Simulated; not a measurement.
**NH₃O (triplet): one geometry, many settings at distance N1–H4 along a hydrogen transfer = 1.573 Å**

What do other methods and options give for NH₃O (triplet) at this geometry, and how long do they take?

Computed with an electronic-structure code, Gaussian basis. Level: the settings change from run to run.

2 further runs of the same task are left out: 2 that didn't finish.

## 1. The system

The geometry derives from fragments relaxed apart (PBE0/def2-TZVP) and kept rigid, so it is no stationary point. A hydrogen atom is moved between rigid fragments.

5 atoms, charge 0, spin multiplicity 3.

Atoms are counted from 1 here; the program's logs count them from 0.

Bond lengths: N1–H2 1.012 Å, N1–H3 1.012 Å, H4–O5 0.990 Å. Angles: H2–N1–H3 107.1°.

Coordinates:

```
N    -1.27135   -0.01726   -0.02686
H    -1.56863    0.95057   -0.02686
H    -1.56863   -0.41956    0.85340
H     0.30165   -0.01726   -0.02686
O     1.29165   -0.01726   -0.02686
```

## 2. MP2 on ROHF/def2-mTZVP

in.yaml

```yaml
crystal:
  periodic: [false, false, false]
  atoms:
    - {symbol: N, position_ang: [-1.271353, -0.017258, -0.026862]}
    - {symbol: H, position_ang: [-1.568632, 0.950575, -0.026861]}
    - {symbol: H, position_ang: [-1.568632, -0.419557, 0.853398]}
    - {symbol: H, position_ang: [0.301647, -0.017258, -0.026862]}
    - {symbol: O, position_ang: [1.291647, -0.017257, -0.026862]}
basis:
  gaussian: {orbitals: def2-mTZVP}
magnetization: {spin_polarized: false, initial_magnetization: 2}
correlation: {method: mp2, electrons: outside_noble_gas}
```

The run is started by

```
$ dft run in.yaml --threads 1 --pin off --events-out ev --progress --plain --max-ram 2393MiB
```

What it wrote:

```text
Functional definition: HF
  name "HF"
  cite "Fock, Z. Phys. 61, 126 (1930) doi:10.1007/BF01340294"
  parent pbe
  exchange = exact_x
  correlation = 0
474 factors; integrals over basis functions are off by at most 1.1e-3 eV
mean field evaluation 1: about -3556.3640 eV, gradient 3.6e1 eV
mean field evaluation 2: about -3556.3897 eV, gradient 3.6e1 eV
mean field evaluation 4: about -3562.4522 eV, gradient 9.7e0 eV
mean field evaluation 8: about -3564.0748 eV, gradient 2.0e0 eV
mean field evaluation 16: about -3564.1640 eV, gradient 2.1e-6 eV
mean field evaluation 32: about -3564.1508 eV, gradient 2.7e-1 eV
mean field evaluation 64: about -3563.7814 eV, gradient 9.7e0 eV
mean field evaluation 96: about -3564.1499 eV, gradient 1.2e-6 eV
mean field -3564.16396500 eV, -130.9806098368 hartree, gradient 1.9e-6 eV, S^2 2.000000; 8 other end points of the search recorded, 0 dependent functions left out
mean field evaluation 128: about -3560.6253 eV, gradient 2.0e1 eV
mean field evaluation 160: about -3564.4141 eV, gradient 2.8e-2 eV
mean field evaluation 192: about -3564.4001 eV, gradient 4.8e-3 eV
2 core orbitals not correlated: weight in the atoms' cores, before any rotation towards them, 1.000 or more for the frozen orbitals, at most 0.000 for the correlated occupied ones
reference -3564.16396500 eV, -130.9806098368 hartree; 8, 6 occupied and 42, 44 virtual orbitals, 474 factors
second order -8.46516764 eV of doubles, -0.15902575 eV of singles
Total energy: -3572.78815839 eV, -131.2975430981 hartree
```

It took 1.8 s on 1 thread of Intel Xeon Platinum 8488C, shared host.

## 3. HF/def2-SVP

Edit in.yaml of step 2 so:

```diff
@@ -9,4 +9,6 @@
 basis:
-  gaussian: {orbitals: def2-mTZVP}
+  gaussian: {orbitals: def2-SVP}
 magnetization: {spin_polarized: false, initial_magnetization: 2}
-correlation: {method: mp2, electrons: outside_noble_gas}
+hamiltonian: {xc: hf}
+scf: {lower_state_search: light}
+output: {forces: true, orbitals: {seedname: orbitals}}
```

Launched as before.

What it wrote, shortened:

```text
Functional definition: HF
  name "HF"
  cite "Fock, Z. Phys. 61, 126 (1930) doi:10.1007/BF01340294"
  parent pbe
[...]
431 factors; integrals over basis functions are off by at most 1.3e-3 eV
[...]
mean field -3560.04142556 eV, -130.8291093066 hartree, gradient 1.8e-6 eV, S^2 2.000000; 4 other end points of the search recorded, 0 dependent functions left out
[...]
reference -3560.04142556 eV, -130.8291093066 hartree; 10, 8 occupied and 33, 35 virtual orbitals, 431 factors
Total energy: -3560.04142556 eV, -130.8291093066 hartree
Atom 0 at    -1.271353    -0.017258    -0.026862 Å, force    -0.836045     0.128526     0.200052 eV/Å
Atom 1 at    -1.568632     0.950575    -0.026861 Å, force    -0.293314    -0.012775     0.048897 eV/Å
Atom 2 at    -1.568632    -0.419557     0.853398 Å, force    -0.293314     0.049782     0.008706 eV/Å
Atom 3 at     0.301647    -0.017258    -0.026862 Å, force     1.870975    -0.272104    -0.423534 eV/Å
Atom 4 at     1.291647    -0.017257    -0.026862 Å, force    -0.448302     0.106571     0.165879 eV/Å
Dipole moment:    -0.788904     0.188994     0.294172 e Å
```

Run time: 0.66 s. Hardware: 1 thread of Intel Xeon Platinum 8488C, shared host.

## 4. CASSCF(2,6)/cc-pVDZ

Edit in.yaml of step 3 so:

```diff
@@ -9,6 +9,6 @@
 basis:
-  gaussian: {orbitals: def2-SVP}
+  gaussian: {orbitals: cc-pVDZ}
 magnetization: {spin_polarized: false, initial_magnetization: 2}
-hamiltonian: {xc: hf}
-scf: {lower_state_search: light}
-output: {forces: true, orbitals: {seedname: orbitals}}
+correlation: {active_space: {window: {electrons: 2, orbitals: 6}, states: [{multiplicity: 3, weights: [1, 1, 0.5, 1]}]}}
+accuracy: high
+output: {forces: true}
```

Same command.

What it wrote, shortened:

```text
Functional definition: HF
  name "HF"
  cite "Fock, Z. Phys. 61, 126 (1930) doi:10.1007/BF01340294"
  parent pbe
[...]
875 factors; integrals over basis functions are off by at most 3.2e-9 eV
[...]
mean field -3563.25864691 eV, -130.9473400106 hartree, gradient 9.8e-9 eV, S^2 2.000000; 8 other end points of the search recorded, 0 dependent functions left out
reference -3563.25864691 eV, -130.9473400106 hartree; 10, 8 occupied and 33, 35 virtual orbitals, 875 factors
state -3562.94231857 eV, -130.9357151582 hartree
state -3553.60170345 eV, -130.5924538839 hartree
state -3551.80997022 eV, -130.5266089022 hartree
state -3549.48535987 eV, -130.4411810475 hartree
[...]
Total energy: -3554.83839057 eV, -130.6379012974 hartree
Atom 0 at    -1.271353    -0.017258    -0.026862 Å, force     0.562553    -1.205615    -1.876553 eV/Å
Atom 1 at    -1.568632     0.950575    -0.026861 Å, force    -0.994854     2.177425     0.076027 eV/Å
Atom 2 at    -1.568632    -0.419557     0.853398 Å, force    -0.994852    -0.835943     2.012005 eV/Å
Atom 3 at     0.301647    -0.017258    -0.026862 Å, force     0.417512    -0.186261    -0.289917 eV/Å
Atom 4 at     1.291647    -0.017257    -0.026862 Å, force     1.009641     0.050394     0.078438 eV/Å
Dipole moment:    -0.090988     0.014644     0.022793 e Å
```

Run time: 4.5 s. Hardware: 1 thread of Intel Xeon Platinum 8488C, shared host.

From the report: 36 determinants; active occupations (of the averaged states) 0.71, 0.57, 0.52, 0.14, 0.05, 0.00.

## 5. CCSD on UHF/6-31G

in.yaml

```yaml
crystal:
  periodic: [false, false, false]
  atoms:
    - {symbol: N, position_ang: [-1.271353, -0.017258, -0.026862]}
    - {symbol: H, position_ang: [-1.568632, 0.950575, -0.026861]}
    - {symbol: H, position_ang: [-1.568632, -0.419557, 0.853398]}
    - {symbol: H, position_ang: [0.301647, -0.017258, -0.026862]}
    - {symbol: O, position_ang: [1.291647, -0.017257, -0.026862]}
basis:
  gaussian: {orbitals: 6-31G}
magnetization: {spin_polarized: true, initial_magnetization: 2}
correlation: {method: ccsd, electrons: all, diis_vectors: 12}
scf: {omitted_lower_state_checks: [cluster_reference]}
```

Same command.

What it wrote, shortened:

```text
Functional definition: HF
  name "HF"
  cite "Fock, Z. Phys. 61, 126 (1930) doi:10.1007/BF01340294"
  parent pbe
[...]
303 factors; integrals over basis functions are off by at most 2.7e-4 eV
[...]
mean field -3561.81428774 eV, -130.8942607902 hartree, gradient 2.2e-6 eV, S^2 2.012657; 8 other end points of the search recorded, 0 dependent functions left out
reference -3561.81428774 eV, -130.8942607902 hartree; 10, 8 occupied and 14, 16 virtual orbitals, 303 factors
second order -4.86055942 eV of doubles, -0.00000000 eV of singles
cycle   1  -5.25591871 eV  change   -4.0e-1 eV  update   5.0e-2
[...]
cycle  14  -5.48970288 eV  change    1.8e-6 eV  update   1.5e-5
Total energy: -3567.30399062 eV, -131.0960036499 hartree
Checks for a lower state left out: cluster_reference
```

It took 0.6 s on 1 thread of Intel Xeon Platinum 8488C, shared host.

From the report: ⟨S²⟩ of the determinant 2.013 (pure triplet: 2.00); correlation -5.4897 eV; T1 0.011; largest double amplitude 0.05.

## 6. BCCD(T)/6-31G

Edit in.yaml of step 5 so:

```diff
@@ -11,3 +11,5 @@
 magnetization: {spin_polarized: true, initial_magnetization: 2}
-correlation: {method: ccsd, electrons: all, diis_vectors: 12}
-scf: {omitted_lower_state_checks: [cluster_reference]}
+hamiltonian: {xc: {name: r2SCAN}}
+correlation: {method: bccd_t, electrons: outside_noble_gas}
+accuracy: high
+scf: {lower_state_search: off}
```

Launched as before.

What it wrote, shortened:

```text
Functional definition: r2SCAN
  name "r2SCAN"
  cite "Furness, Kaplan, Ning, Perdew & Sun, J. Phys. Chem. Lett. 11, 8208 (2020) doi:10.1021/acs.jpclett.0c02405"
  cite "Furness, Kaplan, Ning, Perdew & Sun, J. Phys. Chem. Lett. 11, 9248 (2020) doi:10.1021/acs.jpclett.0c03077"
  parent r2scan
[...]
517 factors; integrals over basis functions are off by at most 3.3e-9 eV
[...]
mean field -3578.24984932 eV, -131.4982565378 hartree, gradient 2.4e-8 eV, S^2 2.005487; 0 other end points of the search recorded, 0 dependent functions left out
2 core orbitals not correlated: weight in the atoms' cores, before any rotation towards them, 1.000 or more for the frozen orbitals, at most 0.000 for the correlated occupied ones
reference -3561.45218013 eV, -130.8809535808 hartree; 8, 6 occupied and 14, 16 virtual orbitals, 517 factors
second order -5.08431000 eV of doubles, -0.22757601 eV of singles
cycle   1  -5.54031212 eV  change   -2.3e-1 eV  update   5.5e-2
[...]
cycle  29  -5.77063278 eV  change   1.4e-10 eV  update   1.2e-9
perturbative correction -0.06010349 eV, -0.0022087625 hartree
Total energy: -3567.28291640 eV, -131.0952291866 hartree
Checks for a lower state left out: stability, starts, cluster_reference, orbital_swaps, neighbouring_geometries, increment
```

It took 14 s on 1 thread of Intel Xeon Platinum 8488C, shared host.

From the report: ⟨S²⟩ of the determinant 2.005 (pure triplet: 2.00); correlation -5.8307 eV; largest double amplitude 0.04.

## 7. BCCD on UHF/cc-pVDZ

Edit in.yaml of step 6 so:

```diff
@@ -9,7 +9,6 @@
 basis:
-  gaussian: {orbitals: 6-31G}
+  gaussian: {orbitals: cc-pVDZ}
 magnetization: {spin_polarized: true, initial_magnetization: 2}
-hamiltonian: {xc: {name: r2SCAN}}
-correlation: {method: bccd_t, electrons: outside_noble_gas}
+correlation: {method: bccd, electrons: outside_noble_gas}
 accuracy: high
-scf: {lower_state_search: off}
+output: {forces: true}
```

Same command.

What it wrote, shortened:

```text
Functional definition: HF
  name "HF"
  cite "Fock, Z. Phys. 61, 126 (1930) doi:10.1007/BF01340294"
  parent pbe
[...]
875 factors; integrals over basis functions are off by at most 3.2e-9 eV
[...]
mean field -3563.49361325 eV, -130.9559748641 hartree, gradient 2.3e-8 eV, S^2 2.014557; 11 other end points of the search recorded, 0 dependent functions left out
determinant -3563.49361325 eV, -130.9559748641 hartree, with singles and doubles -3572.50625868 eV, -131.2871834749 hartree
determinant -3563.48110596 eV, -130.9555152297 hartree, with singles and doubles -3572.49365623 eV, -131.2867203434 hartree
determinant -3561.37772731 eV, -130.8782174901 hartree, with singles and doubles -3570.44266120 eV, -131.2113476662 hartree
determinant -3561.37310928 eV, -130.8780477807 hartree, with singles and doubles -3570.44407354 eV, -131.2113995688 hartree
[...]
reference -3563.49361325 eV, -130.9559748641 hartree; 8, 6 occupied and 33, 35 virtual orbitals, 875 factors
second order -8.11789354 eV of doubles, -0.00000000 eV of singles
cycle   1  -9.00601327 eV  change    7.8e-3 eV  update   3.2e-3
[...]
cycle  25  -9.00581778 eV  change   7.5e-10 eV  update   1.5e-9
[...]
Total energy: -3572.49943102 eV, -131.2869325630 hartree
Atom 0 at    -1.271353    -0.017258    -0.026862 Å, force    -0.002315    -0.623030    -0.969752 eV/Å
Atom 1 at    -1.568632     0.950575    -0.026861 Å, force    -0.494340     0.882987     0.225721 eV/Å
Atom 2 at    -1.568632    -0.419557     0.853398 Å, force    -0.494340    -0.161734     0.896916 eV/Å
Atom 3 at     0.301647    -0.017258    -0.026862 Å, force     0.312831    -0.188478    -0.293368 eV/Å
Atom 4 at     1.291647    -0.017257    -0.026862 Å, force     0.678164     0.090255     0.140482 eV/Å
Dipole moment:    -0.693532     0.174209     0.271158 e Å
```

It took 18 s on 1 thread of Intel Xeon Platinum 8488C, shared host; peak memory 0.33 GiB.

From the report: ⟨S²⟩ of the determinant 2.015 (pure triplet: 2.00); correlation -9.0058 eV; largest double amplitude 0.05.

## 8. CCSDT(Q)/B on UHF/STO-3G

Edit in.yaml of step 7 so:

```diff
@@ -9,6 +9,7 @@
 basis:
-  gaussian: {orbitals: cc-pVDZ}
+  gaussian: {orbitals: STO-3G, point_charges: [{charge: -1.00, position_ang: [3.950, 0.816, -0.178]}]}
 magnetization: {spin_polarized: true, initial_magnetization: 2}
-correlation: {method: bccd, electrons: outside_noble_gas}
+correlation: {method: ccsdt_q_b, electrons: valence}
 accuracy: high
+scf: {lower_state_search: off}
 output: {forces: true}
```

The command is unchanged.

What it wrote, shortened:

```text
Functional definition: HF
  name "HF"
  cite "Fock, Z. Phys. 61, 126 (1930) doi:10.1007/BF01340294"
  parent pbe
[...]
200 factors; integrals over basis functions are off by at most 4.2e-8 eV
[...]
mean field -3515.03464324 eV, -129.1751405630 hartree, gradient 2.3e-8 eV, S^2 2.020748; 0 other end points of the search recorded, 0 dependent functions left out
2 core orbitals not correlated: weight in the atoms' cores, before any rotation towards them, 1.000 or more for the frozen orbitals, at most 0.000 for the correlated occupied ones
reference -3515.03464324 eV, -129.1751405630 hartree; 8, 6 occupied and 3, 5 virtual orbitals, 200 factors
second order -1.34502056 eV of doubles, -0.00000000 eV of singles
cycle   1  -1.73458356 eV  change   -3.9e-1 eV  update   4.9e-2
[...]
cycle  87  -2.00258499 eV  change   2.3e-10 eV  update   1.6e-9
perturbative correction -0.00064473 eV, -0.0000236936 hartree
[...]
Total energy: -3517.03787296 eV, -129.2487578974 hartree
Atom 0 at    -1.271353    -0.017258    -0.026862 Å, force     1.201676    -2.717854    -4.190717 eV/Å
Atom 1 at    -1.568632     0.950575    -0.026861 Å, force    -1.016477     3.310713     0.772372 eV/Å
Atom 2 at    -1.568632    -0.419557     0.853398 Å, force    -1.040749    -0.656776     3.359555 eV/Å
Atom 3 at     0.301647    -0.017258    -0.026862 Å, force    -4.013746     0.100979    -0.109054 eV/Å
Atom 4 at     1.291647    -0.017257    -0.026862 Å, force     4.696557    -0.151405     0.157515 eV/Å
Dipole moment:    -0.341287     0.186113     0.270998 e Å
Checks for a lower state left out: starts, cluster_reference, orbital_swaps, neighbouring_geometries, increment
```

Wall time 12 s (1 thread of Intel Xeon Platinum 8488C, shared host); peak memory 0.29 GiB.

From the report: ⟨S²⟩ of the determinant 2.021 (pure triplet: 2.00); correlation -2.0032 eV; T1 0.011; largest double amplitude 0.07.

## 9. CCSDTQ on ROHF/STO-3G

in.yaml

```yaml
crystal:
  periodic: [false, false, false]
  atoms:
    - {symbol: N, position_ang: [-1.271353, -0.017258, -0.026862]}
    - {symbol: H, position_ang: [-1.568632, 0.950575, -0.026861]}
    - {symbol: H, position_ang: [-1.568632, -0.419557, 0.853398]}
    - {symbol: H, position_ang: [0.301647, -0.017258, -0.026862]}
    - {symbol: O, position_ang: [1.291647, -0.017257, -0.026862]}
basis:
  gaussian: {orbitals: STO-3G}
magnetization: {spin_polarized: false, initial_magnetization: 2}
correlation: {method: ccsdtq, electrons: valence}
accuracy: high
```

Same command.

What it wrote, shortened:

```text
Functional definition: HF
  name "HF"
  cite "Fock, Z. Phys. 61, 126 (1930) doi:10.1007/BF01340294"
  parent pbe
[...]
200 factors; integrals over basis functions are off by at most 4.2e-8 eV
[...]
mean field -3515.42732936 eV, -129.1895715118 hartree, gradient 3.3e-8 eV, S^2 2.000000; 10 other end points of the search recorded, 0 dependent functions left out
[...]
determinant -3515.42732936 eV, -129.1895715118 hartree, with singles and doubles -3517.47243393 eV, -129.2647277184 hartree
determinant -3515.42381799 eV, -129.1894424713 hartree, with singles and doubles -3517.46925195 eV, -129.2646107829 hartree
determinant -3513.09905573 eV, -129.1040090340 hartree, with singles and doubles -3514.99184109 eV, -129.1735676132 hartree
determinant -3513.09830021 eV, -129.1039812691 hartree, with singles and doubles -3514.98807005 eV, -129.1734290298 hartree
determinant -3515.42732936 eV, -129.1895715118 hartree, with singles and doubles -3517.47311380 eV, -129.2647527031 hartree
determinant -3515.42381799 eV, -129.1894424713 hartree, with singles and doubles -3517.46989569 eV, -129.2646344398 hartree
[...]
2 core orbitals not correlated: weight in the atoms' cores, before any rotation towards them, 1.000 or more for the frozen orbitals, at most 0.000 for the correlated occupied ones
reference -3515.42732936 eV, -129.1895715118 hartree; 8, 6 occupied and 3, 5 virtual orbitals, 200 factors
second order -1.33112699 eV of doubles, -0.05830892 eV of singles
cycle   1  -1.79427518 eV  change   -4.0e-1 eV  update   5.0e-2
[...]
cycle  36  -2.05536749 eV  change  -1.0e-11 eV  update  9.1e-10
Total energy: -3517.48269685 eV, -129.2651048740 hartree
```

It took 81 s on 1 thread of Intel Xeon Platinum 8488C, shared host; peak memory 0.97 GiB.

From the report: correlation -2.0554 eV; T1 0.018; largest double amplitude 0.07.

## 10. All runs side by side

Where basis and cores are those of an earlier UCCSDT(Q)/cc-pVDZ run (-3572.6779 eV), and the state is the same kind, the miss against it is given.

```
                                           level         correlated  functions  energy (eV)  from UCCSDT(Q) (meV)    time
                          MP2 on ROHF/def2-mTZVP  outside noble gas         52   -3572.7882                         1.8 s
                                     HF/def2-SVP                            43   -3560.0414                        0.66 s
    CASSCF(2,6)/cc-pVDZ (mean of several states)                            43   -3554.8384                         4.5 s
                               CCSD on UHF/6-31G                all         24   -3567.3040                         0.6 s
              BCCD(T)/6-31G (on r2SCAN orbitals)  outside noble gas         24   -3567.2829                          14 s
                             BCCD on UHF/cc-pVDZ  outside noble gas         43   -3572.4994                 178.5    18 s
CCSDT(Q)/B on UHF/STO-3G (beside a point charge)            valence         13   -3517.0379                          12 s
                           CCSDTQ on ROHF/STO-3G            valence         13   -3517.4827                          81 s
```

## 11. Summary of results

```
quantity                        value
    runs                            8
quickest     CCSD on UHF/6-31G, 0.6 s
 slowest  CCSDTQ on ROHF/STO-3G, 81 s
```

Total energies in different bases, with other cores or another treatment of relativity can't be set against each other. CCSDTQ on ROHF/STO-3G took 134 times as long as CCSD on UHF/6-31G; the jobs differ in more than the method.
